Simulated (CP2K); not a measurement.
# CH3F (SMILES CF) at B3LYP/6-31G(d) (spherical functions)

What is the energy change on altering one bond length of CH3F at B3LYP/6-31G* (spherical functions)? 

The calculation is run with CP2K 2026.2.

8 further runs of the same task are left out: 6 that didn't finish, 2 set aside as unsound or not needed.

**The experiment to reproduce.**

NIST CCCBDB quotes, for the gas: dipole moment 1.85 D.

The runs below are set against these values where they give the same quantity.

## Step 1: The system as given

The species is CH3F (5 atoms), meant as a singlet with charge 0. SMILES: `CF`. The shape is that of a PBE0-D4/def2-TZVP optimisation.

Bond lengths: C1–F2 1.376 Å, C1–H3 1.092 Å, C1–H4 1.092 Å, C1–H5 1.092 Å. Angles: F2–C1–H3 109.1°, F2–C1–H4 109.1°, F2–C1–H5 109.1°, H3–C1–H4 109.9°, H3–C1–H5 109.9°, H4–C1–H5 109.9°.

## Step 2: The energy at B3LYP/6-31G(d) (spherical functions)

gas.inp reads:

```
&GLOBAL
 PROJECT_NAME gas
 RUN_TYPE ENERGY
 PRINT_LEVEL MEDIUM
&END

&FORCE_EVAL
 METHOD Quickstep
 &DFT
  BASIS_SET_FILE_NAME ./6_31gs.basis
  POTENTIAL_FILE_NAME POTENTIAL
  &QS
   METHOD GAPW
   EPS_DEFAULT 1.0E-10
  &END
  &MGRID
   CUTOFF 280
   REL_CUTOFF 50
   NGRIDS 4
  &END
  &POISSON
   PERIODIC NONE
   POISSON_SOLVER MULTIPOLE
  &END
  &SCF
   SCF_GUESS ATOMIC
   EPS_SCF 1.0E-07
   MAX_SCF 150
   ADDED_MOS 5
   &DIAGONALIZATION
    ALGORITHM STANDARD
   &END
   &MIXING
    METHOD DIRECT_P_MIXING
    ALPHA 0.4
   &END
  &END
  &XC
   &XC_FUNCTIONAL
    &HYB_GGA_XC_B3LYP
    &END
   &END
   &HF
    FRACTION 0.2
    &SCREENING
     EPS_SCHWARZ 1.0E-10
    &END
    &MEMORY
     MAX_MEMORY 1050
    &END
   &END
  &END
  &PRINT
   &MOMENTS
    PERIODIC F
    REFERENCE COM
    MAX_MOMENT 1
   &END
   &MO ON
    ENERGIES T
    OCCUPATION_NUMBERS T
    NDIGITS 6
    &EACH
     QS_SCF 0
    &END
    ADD_LAST NUMERIC
   &END
   &LOWDIN ON
   &END
   &HIRSHFELD OFF
   &END
  &END
 &END
 &SUBSYS
  &CELL
   ABC 9 8.5 8.8
   PERIODIC NONE
  &END
  &COORD
   C     -0.050700     0.032900     0.007800
   F      1.094100    -0.710500    -0.168600
   H     -0.918700    -0.626900    -0.058000
   H     -0.104800     0.796000    -0.772000
   H     -0.019800     0.508500     0.990700
  &END
  &TOPOLOGY
   &CENTER_COORDINATES
   &END
  &END
  &KIND C
   BASIS_SET 6-31Gs
   POTENTIAL ALL
   LEBEDEV_GRID 194
   RADIAL_GRID 100
  &END
  &KIND F
   BASIS_SET 6-31Gs
   POTENTIAL ALL
   LEBEDEV_GRID 194
   RADIAL_GRID 100
  &END
  &KIND H
   BASIS_SET 6-31Gs
   POTENTIAL ALL
   LEBEDEV_GRID 194
   RADIAL_GRID 100
  &END
 &END
&END
```

Run with:

```
$ OMP_NUM_THREADS=1 cp2k.psmp gas.inp > gas.out
```

Standard output:

```text
CP2K| version string:                                       CP2K version 2026.2
[...]
 GLOBAL| Method name                                                        CP2K
[...]
 GLOBAL| Run type                                                         ENERGY
[...]
 DFT| Spin restricted Kohn-Sham (RKS) calculation                            RKS
 DFT| Multiplicity                                                             1
[...]
 DFT| Charge                                                                   0
[...]
 FUNCTIONAL| HYB_GGA_XC_B3LYP:
[...]
 QS| Method:                                                                GAPW
[...]
 QS| Density cutoff [a.u.]:                                                140.0
[...]
 QS| Relative density cutoff [a.u.]:                                        25.0
[...]
                             - Atoms:                                          5
[...]
                             - Spherical basis functions:                     34
[...]
 Number of electrons:                                                         18
[...]
     1 P_Mix/Diag. 0.40E+00    1.5     0.49114675      -139.8677600683 -1.40E+02
[...]
    12 DIIS/Diag.  0.11E-06    0.8     0.00000004      -139.7314698703  1.42E-13
  *** SCF run converged in    12 steps ***
[...]
  Overlap energy of the core charge distribution:               0.00000248322021
  Self energy of the core charge distribution:               -137.90755818045756
  Core Hamiltonian energy:                                    -10.34729181843825
  Hartree energy:                                              33.10388306091162
  Exchange-correlation energy:                                 -5.32944275993098
  Hartree-Fock Exchange energy:                                -3.26589854210771
[...]
                     Mulliken Population Analysis
 #  Atom  Element  Kind  Atomic population                           Net charge
       1     C        1          6.084897                             -0.084897
       2     F        2          9.336906                             -0.336906
       3     H        3          0.859185                              0.140815
       4     H        3          0.859526                              0.140474
       5     H        3          0.859486                              0.140514
 # Total charge                             18.000000                  0.000000
[...]
  Dipole moment [Debye]
    X= -0.1406177E+01 Y=  0.9134771E+00 Z=  0.2171479E+00  Total=      1.6908361
 ENERGY| Total FORCE_EVAL ( QS ) energy [hartree]           -139.731469870318847
[...]
```

Run time: 11 s. Hardware: 1 thread of Arm Neoverse V1, shared host; peak memory 0.44 GiB.

## Step 3: The distorted shape at the same level

qs.inp reads:

```
&GLOBAL
   PROJECT qs
   RUN_TYPE ENERGY
   PRINT_LEVEL MEDIUM
&END GLOBAL

&FORCE_EVAL
   METHOD QUICKSTEP
   &DFT
      BASIS_SET_FILE_NAME ./6_31gs.basis
      POTENTIAL_FILE_NAME POTENTIAL
      CHARGE 0
      MULTIPLICITY 1
      &QS
         METHOD GAPW
         EPS_DEFAULT 1.0E-10
      &END QS
      &MGRID
         CUTOFF 280
         REL_CUTOFF 50
         NGRIDS 4
      &END MGRID
      &POISSON
         PERIODIC NONE
         POISSON_SOLVER MULTIPOLE
      &END POISSON
      &SCF
         SCF_GUESS ATOMIC
         EPS_SCF 1.0E-07
         MAX_SCF 80
         ADDED_MOS 3
         &DIAGONALIZATION
            ALGORITHM STANDARD
         &END DIAGONALIZATION
         &MIXING
            METHOD DIRECT_P_MIXING
            ALPHA 0.4
         &END MIXING
      &END SCF
      &XC
         &XC_FUNCTIONAL
            &HYB_GGA_XC_B3LYP
            &END HYB_GGA_XC_B3LYP
         &END XC_FUNCTIONAL
         &HF
            FRACTION 0.2
            &SCREENING
               EPS_SCHWARZ 1.0E-10
               SCREEN_ON_INITIAL_P F
            &END SCREENING
            &INTERACTION_POTENTIAL
               POTENTIAL_TYPE COULOMB
            &END INTERACTION_POTENTIAL
            &MEMORY
               MAX_MEMORY 1050
            &END MEMORY
         &END HF
      &END XC
      &PRINT
         &MOMENTS
            PERIODIC F
            REFERENCE COM
            MAX_MOMENT 1
         &END MOMENTS
         &MO ON
            ENERGIES T
            OCCUPATION_NUMBERS T
            NDIGITS 6
            &EACH
               QS_SCF 0
            &END EACH
            ADD_LAST NUMERIC
         &END MO
         &LOWDIN ON
         &END LOWDIN
         &HIRSHFELD OFF
         &END HIRSHFELD
      &END PRINT
   &END DFT
   &SUBSYS
      &CELL
         ABC [angstrom] 9 8.7 9
         PERIODIC NONE
      &END CELL
      &COORD
         C     -0.034471    -0.196017     0.241726
         F      1.110329    -0.939417     0.065326
         H     -0.902471    -0.855817     0.175926
         H     -0.104800     0.796000    -0.772000
         H     -0.003571     0.279583     1.224626
      &END COORD
      &TOPOLOGY
         &CENTER_COORDINATES
         &END CENTER_COORDINATES
      &END TOPOLOGY
      &KIND C
         BASIS_SET 6-31Gs
         POTENTIAL ALL
         LEBEDEV_GRID 194
         RADIAL_GRID 100
      &END KIND
      &KIND F
         BASIS_SET 6-31Gs
         POTENTIAL ALL
         LEBEDEV_GRID 194
         RADIAL_GRID 100
      &END KIND
      &KIND H
         BASIS_SET 6-31Gs
         POTENTIAL ALL
         LEBEDEV_GRID 194
         RADIAL_GRID 100
      &END KIND
   &END SUBSYS
&END FORCE_EVAL
```

Run with:

```
$ OMP_NUM_THREADS=1 cp2k.psmp qs.inp > qs.out
```

Standard output:

```text
CP2K| version string:                                       CP2K version 2026.2
[...]
 GLOBAL| Method name                                                        CP2K
[...]
 GLOBAL| Run type                                                         ENERGY
[...]
 DFT| Spin restricted Kohn-Sham (RKS) calculation                            RKS
 DFT| Multiplicity                                                             1
[...]
 DFT| Charge                                                                   0
[...]
 FUNCTIONAL| HYB_GGA_XC_B3LYP:
[...]
 QS| Method:                                                                GAPW
[...]
 QS| Density cutoff [a.u.]:                                                140.0
[...]
 QS| Relative density cutoff [a.u.]:                                        25.0
[...]
                             - Atoms:                                          5
[...]
                             - Spherical basis functions:                     34
[...]
 Number of electrons:                                                         18
[...]
     1 P_Mix/Diag. 0.40E+00    1.6     0.44668905      -139.7475653590 -1.40E+02
[...]
    13 DIIS/Diag.  0.82E-07    0.8     0.00000002      -139.6960586789 -5.68E-14
  *** SCF run converged in    13 steps ***
[...]
  Overlap energy of the core charge distribution:               0.00000165847355
  Self energy of the core charge distribution:               -137.90755818045756
  Core Hamiltonian energy:                                    -10.60024738204977
  Hartree energy:                                              33.32627570331396
  Exchange-correlation energy:                                 -5.25711947261504
  Hartree-Fock Exchange energy:                                -3.24338317248710
[...]
                     Mulliken Population Analysis
 #  Atom  Element  Kind  Atomic population                           Net charge
       1     C        1          6.049813                             -0.049813
       2     F        2          9.316263                             -0.316263
       3     H        3          0.846535                              0.153465
       4     H        3          0.940568                              0.059432
       5     H        3          0.846821                              0.153179
 # Total charge                             18.000000                  0.000000
[...]
  Dipole moment [Debye]
    X= -0.1334119E+01 Y=  0.6044430E+00 Z=  0.4895925E+00  Total=      1.5443207
 ENERGY| Total FORCE_EVAL ( QS ) energy [hartree]           -139.696058678857327
[...]
```

Wall time 12 s (1 thread of Arm Neoverse V1, shared host); peak memory 0.46 GiB.

## Step 4: What came out

At B3LYP/6-31G* (spherical functions):

| quantity | value |
| --- | --- |
| first shape: total energy | -139.73147 Eh |
| first shape: dipole moment | 1.69 D |
| first shape: HOMO energy | -9.01 eV |
| first shape: LUMO energy | 2.90 eV |
| first shape: HOMO–LUMO gap | 11.91 eV |
| distorted shape: total energy | -139.69606 Eh |
| distorted shape: dipole moment | 1.54 D |
| distorted shape: HOMO energy | -8.62 eV |
| distorted shape: LUMO energy | 1.27 eV |
| distorted shape: HOMO–LUMO gap | 9.89 eV |
| energy change with the C1–H4 bond stretched from 1.092 to 1.420 Å | 0.964 eV |

With the C1–H4 bond stretched from 1.092 to 1.420 Å the energy rises by 0.96 eV (22.2 kcal/mol). The first shape isn't relaxed at this level, so the change isn't measured from a minimum. Experiment gives 1.85 D for the dipole moment (NIST CCCBDB), so the computed value is 0.16 D (9 %) too low.
